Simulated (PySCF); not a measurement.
PySCF input (M06-L/def2-TZVPD):

```python
from pyscf import gto, scf, dft

mol = gto.M(
    atom='''
    C     1.48923700    0.70079263    0.00925021
    C    -0.03929376    0.78325927    0.00066342
    S    -0.85165386   -0.85211429   -0.00580082
    H    -0.35574310    1.36679086    0.87704767
    H    -0.34577701    1.36877731   -0.87793506
    H     1.96495899    1.69625100    0.01307846
    H     1.82668773    0.14785365    0.88999214
    H     1.83667574    0.14984447   -0.86885190
    ''',
    basis='def2-tzvpd',
    charge=-1,
    spin=0,
    verbose=4,
)

mf = dft.RKS(mol, xc='m06l').density_fit(auxbasis='def2-universal-jkfit')
mf.grids.level = 4
mf.conv_tol = 1e-9
mf.max_cycle = 100
mf.max_memory = 1500
mf.kernel()
if not mf.converged:
    mf = mf.newton()
    mf.kernel(mf.make_rdm1())
mf.analyze()
```

Output:

```
PySCF version 2.14.0

[INPUT] verbose = 4
[INPUT] num. atoms = 8
[INPUT] num. electrons = 34
[INPUT] charge = -1
[INPUT] spin (= nelec alpha-beta = 2S) = 0
[INPUT] symmetry False subgroup None
[INPUT] Mole.unit = angstrom
[INPUT] Symbol           X                Y                Z      unit          X                Y                Z       unit  Magmom
[INPUT]  1 C      1.489237000000   0.700792630000   0.009250210000 AA    2.814250064569   1.324306140814   0.017480363495 Bohr   0.0
[INPUT]  2 C     -0.039293760000   0.783259270000   0.000663420000 AA   -0.074254444804   1.480145504827   0.001253682106 Bohr   0.0
[INPUT]  3 S     -0.851653860000  -0.852114290000  -0.005800820000 AA   -1.609392548329  -1.610262634928  -0.010961961098 Bohr   0.0
[INPUT]  4 H     -0.355743100000   1.366790860000   0.877047670000 AA   -0.672257029704   2.582860394959   1.657379894488 Bohr   0.0
[INPUT]  5 H     -0.345777010000   1.368777310000  -0.877935060000 AA   -0.653423849071   2.586614241419  -1.659056818554 Bohr   0.0
[INPUT]  6 H      1.964958990000   1.696251000000   0.013078460000 AA    3.713234337102   3.205449828520   0.024714707531 Bohr   0.0
[INPUT]  7 H      1.826687730000   0.147853650000   0.889992140000 AA    3.451939524803   0.279402905017   1.681841397616 Bohr   0.0
[INPUT]  8 H      1.836675740000   0.149844470000  -0.868851900000 AA    3.470814128233   0.283165009581  -1.641892133808 Bohr   0.0

nuclear repulsion = 97.3624242491451
number of shells = 67
number of NR pGTOs = 231
number of NR cGTOs = 165
basis = def2-tzvpd
ecp = {}

******** <class 'pyscf.df.df_jk.DFRKS'> ********
method = DFRKS
initial guess = minao
damping factor = 0
level_shift factor = 0
DIIS = <class 'pyscf.scf.diis.CDIIS'>
diis_start_cycle = 1
diis_space = 8
diis_damp = 0
SCF conv_tol = 1e-09
SCF conv_tol_grad = None
SCF max_cycles = 100
direct_scf = False
XC library pyscf.dft.libxc version 7.1.2
    S. Lehtola, C. Steigemann, M. J. T. Oliveira, and M. A. L. Marques,  SoftwareX 7, 1–5 (2018)
XC functionals = m06l
    Y. Zhao and D. G. Truhlar,  J. Chem. Phys. 125, 194101 (2006)
    Y. Zhao and D. G. Truhlar,  J. Chem. Phys. 125, 194101 (2006)
    Y. Zhao and D. G. Truhlar,  Theor. Chem. Acc. 120, 215 (2008)
radial grids:
    Treutler-Ahlrichs [JCP 102, 346 (1995); DOI:10.1063/1.469408] (M4) radial grids

becke partition: Becke, JCP 88, 2547 (1988); DOI:10.1063/1.454033
pruning grids: <function nwchem_prune>
grids dens level: 4
symmetrized grids: False
atomic radii adjust function: <function treutler_atomic_radii_adjust>
small_rho_cutoff = 0
Set gradient conv threshold to 3.16228e-05
Initial guess from minao.
tot grids = 164448
init E= -477.32336092894
  HOMO = -0.264935809276685  LUMO = -0.0321763654243021  gap/eV = 6.33371
cycle= 1 E= -477.335417084429  delta_E= -0.0121  |g|= 0.563  |ddm|= 3.59
[...]
cycle= 13 E= -477.458443645889  delta_E= -2.11e-10  |g|= 8.27e-06  |ddm|= 0.000369
  HOMO = 0.0410689247297272  LUMO = 0.149963321345135  gap/eV = 2.96317
Extra cycle  E= -477.458443645884  delta_E= 4.32e-12  |g|= 9.9e-06  |ddm|= 0.000152
converged SCF energy = -477.458443645884
**** SCF Summaries ****
Total Energy =                        -477.458443645884472
Nuclear Repulsion Energy =              97.362424249145107
One-electron Energy =                 -856.655042235760902
Two-electron Energy =                  281.834174340731295
Two-electron Coulomb Energy =          320.453208077117097
DFT Exchange-Correlation Energy =      -38.619033736385809
HOMO-LUMO gap [eV] =                     2.963167461716840
**** MO energy ****
MO #1   energy= -88.2383800206203  occ= 2
MO #2   energy= -9.87972689835154  occ= 2
MO #3   energy= -9.87501371977991  occ= 2
MO #4   energy= -7.59914318174631  occ= 2
MO #5   energy= -5.51176973303341  occ= 2
MO #6   energy= -5.50288128115416  occ= 2
MO #7   energy= -5.50270942368015  occ= 2
MO #8   energy= -0.552439244027166 occ= 2
MO #9   energy= -0.431161263866787 occ= 2
MO #10  energy= -0.332722443843345 occ= 2
MO #11  energy= -0.233485802773214 occ= 2
MO #12  energy= -0.212551723642345 occ= 2
MO #13  energy= -0.162741301189998 occ= 2
MO #14  energy= -0.143552600840513 occ= 2
MO #15  energy= -0.0825529506304186 occ= 2
MO #16  energy= 0.0389534440954689 occ= 2
MO #17  energy= 0.0410689247297272 occ= 2
MO #18  energy= 0.149963321345135  occ= 0
MO #19  energy= 0.159851100603138  occ= 0
MO #20  energy= 0.176169044097822  occ= 0
MO #21  energy= 0.179933688429302  occ= 0
MO #22  energy= 0.196912776938377  occ= 0
MO #23  energy= 0.217657135325592  occ= 0
MO #24  energy= 0.246070240144701  occ= 0
MO #25  energy= 0.248726937284491  occ= 0
MO #26  energy= 0.257634937721575  occ= 0
MO #27  energy= 0.267445424040305  occ= 0
MO #28  energy= 0.270578504147304  occ= 0
MO #29  energy= 0.296020287616405  occ= 0
MO #30  energy= 0.300524625921167  occ= 0
MO #31  energy= 0.323340479416833  occ= 0
MO #32  energy= 0.328820481778011  occ= 0
MO #33  energy= 0.345524361120073  occ= 0
MO #34  energy= 0.345686355128423  occ= 0
MO #35  energy= 0.347803957981259  occ= 0
MO #36  energy= 0.369088476279512  occ= 0
MO #37  energy= 0.382441664933588  occ= 0
MO #38  energy= 0.385708690002583  occ= 0
MO #39  energy= 0.389127707228594  occ= 0
MO #40  energy= 0.403405934326042  occ= 0
MO #41  energy= 0.404458674359376  occ= 0
MO #42  energy= 0.418171443237533  occ= 0
MO #43  energy= 0.428905804427998  occ= 0
MO #44  energy= 0.43158509647024   occ= 0
MO #45  energy= 0.441350785339468  occ= 0
MO #46  energy= 0.458773850630468  occ= 0
MO #47  energy= 0.458944667923987  occ= 0
MO #48  energy= 0.465149992192342  occ= 0
MO #49  energy= 0.473504545243309  occ= 0
MO #50  energy= 0.479349170266082  occ= 0
MO #51  energy= 0.522629943479821  occ= 0
MO #52  energy= 0.532639763026667  occ= 0
MO #53  energy= 0.535040959624717  occ= 0
MO #54  energy= 0.554438114211714  occ= 0
MO #55  energy= 0.555456207935372  occ= 0
MO #56  energy= 0.558399312807731  occ= 0
MO #57  energy= 0.567137692086143  occ= 0
MO #58  energy= 0.58426431772214   occ= 0
MO #59  energy= 0.58866035736442   occ= 0
MO #60  energy= 0.604450243373855  occ= 0
MO #61  energy= 0.607640550272655  occ= 0
MO #62  energy= 0.639508590340093  occ= 0
MO #63  energy= 0.679067591194737  occ= 0
MO #64  energy= 0.728242557446182  occ= 0
MO #65  energy= 0.736506395426105  occ= 0
MO #66  energy= 0.747153732711396  occ= 0
MO #67  energy= 0.755275809904374  occ= 0
MO #68  energy= 0.790291867913613  occ= 0
MO #69  energy= 0.803141326844731  occ= 0
MO #70  energy= 0.82095175909138   occ= 0
MO #71  energy= 0.830983685959491  occ= 0
MO #72  energy= 0.83570623912343   occ= 0
MO #73  energy= 0.841227056273707  occ= 0
MO #74  energy= 0.856073529672938  occ= 0
MO #75  energy= 0.856521399836256  occ= 0
MO #76  energy= 0.858728724472641  occ= 0
MO #77  energy= 0.900445013355309  occ= 0
MO #78  energy= 0.921822496012434  occ= 0
MO #79  energy= 0.939483608228397  occ= 0
MO #80  energy= 0.970380870640895  occ= 0
MO #81  energy= 1.03727440337949   occ= 0
MO #82  energy= 1.08317935730302   occ= 0
MO #83  energy= 1.10139016971582   occ= 0
MO #84  energy= 1.15264880745548   occ= 0
MO #85  energy= 1.18405275736864   occ= 0
MO #86  energy= 1.31901160521477   occ= 0
MO #87  energy= 1.33408122572752   occ= 0
MO #88  energy= 1.35925157460573   occ= 0
MO #89  energy= 1.36532532395045   occ= 0
MO #90  energy= 1.43415916128984   occ= 0
MO #91  energy= 1.46667918225266   occ= 0
MO #92  energy= 1.48308968513745   occ= 0
MO #93  energy= 1.78453524755605   occ= 0
MO #94  energy= 1.86635975809152   occ= 0
MO #95  energy= 1.89448297471663   occ= 0
MO #96  energy= 1.89657673074496   occ= 0
MO #97  energy= 1.90613872293905   occ= 0
MO #98  energy= 1.92008422040208   occ= 0
MO #99  energy= 1.95323963267151   occ= 0
MO #100 energy= 1.95633723642827   occ= 0
MO #101 energy= 1.97180258052134   occ= 0
MO #102 energy= 1.97575901329265   occ= 0
MO #103 energy= 1.98869571235512   occ= 0
MO #104 energy= 1.9919629105952    occ= 0
MO #105 energy= 2.02555225802985   occ= 0
MO #106 energy= 2.03468639830206   occ= 0
MO #107 energy= 2.04558839141283   occ= 0
[...]
```

It need not be the lowest isomer of its formula. Whether it binds its extra electron was not tested at this geometry.
